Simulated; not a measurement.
Chalcopyrite CuGaS₂ was calculated with PBEsol (PAW).

Run with plane-wave cutoff 520 eV, 10×10×10 k mesh, Fermi–Dirac smearing 0.01 eV, no spin polarisation, scalar-relativistic PAW data made under PBE.

Cell (measured lattice):

Space group I-42d (No. 122); a = b = 5.3512 Å, c = 10.4780 Å, α = β = γ = 90.00°

```tsv
atom	site	symmetry	x	y	z
Ga	4b	-4..	0.0000	0.0000	0.5000
Cu	4a	-4..	0.0000	0.0000	0.0000
S	8d	.2.	0.2463	0.2500	0.1250
```
(The calculation used a cell of 8 atoms; values per cell refer to that cell.)

Q: Predict the band gap.

A: 
- band gap: 0.67 eV (direct)

Measured, for comparison: band gap 2.5 eV (temperature not stated, not corrected to a static lattice, direct or pseudo-direct at Γ; as tabulated in Ghosh et al. (2024), arXiv:2401.16805).

Note: cell and atoms aren't relaxed at this level (pressure -2.2 GPa).

Spin–orbit coupling is not included.

Static lattice: no zero-point or thermal effects.
